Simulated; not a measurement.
**Question.** TiSe2 (CdI2 type, P-3m1) is relaxed with r²SCAN+D4 (plane waves, PAW). What lattice parameters of the conventional cell result?

**Answer.** a = 3.547 Å, c = 6.150 Å.

**Question.** Give the free coordinates with the occupied sites.

**Answer.** In one choice of origin and axes:

```
atom  site  symmetry       x       y       z
----  ----  --------  ------  ------  ------
Ti      1a      -3m.  0.0000  0.0000  0.0000
Se      2d       3m.  0.3333  0.6667  0.2471
```

**Question.** Is it a metal or does it have a gap at this level?

**Answer.** No gap at this level.

Measured, for comparison: a (Å) 3.536 [temperature not stated; as given in Torbjörn Björkman, The Journal of Chemical Physics (2014), arXiv:1406.2436] against 3.547; c (Å) 5.996 [temperature not stated; as given in Torbjörn Björkman, The Journal of Chemical Physics (2014), arXiv:1406.2436] against 6.150. The calculation is for a static lattice.

Symmetry was held in the r²SCAN+D4 relaxation; of distortions, only those at the zone centre were tested. The run is not spin-polarised. Scalar-relativistic: spin–orbit coupling is off unless named, which matters more the heavier the elements.

Potentials: the later of the program's two PAW sets.
